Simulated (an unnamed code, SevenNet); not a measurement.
# Ladder of methods for the elastic constant C12 of rock-salt LiH

Reference value: 17 GPa (measured, temperature not stated, no zero-point or thermal correction, sources range from 15.6 to 17.0; as tabulated in Oses et al. (2018), arXiv:1811.08464).

Problem. What do SevenNet-0, LDA, PBE, r²SCAN, PBE0 give, and how far is each from the reference?

Solution. 
```csv
level (code),value (GPa),cell (Å³/atom),difference (%)
SevenNet-0 (SevenNet),10.8,8.05,-36
LDA (unnamed code),10.2,7.46,-40
PBE (unnamed code),12.9,8.04,-24
r²SCAN (unnamed code),12.6,8.03,-26
PBE0 (unnamed code),12.6,7.94,-26
```

The best agreement in this table is that of PBE (-24 %). LDA (-40 %) lies farthest from it. All 5 levels lie below the reference.

The reference has no zero-point or thermal correction, while the calculations are for a static lattice, so the differences are not the levels' errors alone.  Each level is taken at its own relaxed cell. Cutoffs differ between the levels. The unnamed code's density-functional and Hartree–Fock values are scalar-relativistic unless marked +SOC, with PAW data made under PBE.

Machine-learned potentials (SevenNet-0) are trained on DFT data, which may include these solids.

Differences are worked out from the printed values.

The unnamed code is an electronic-structure program.
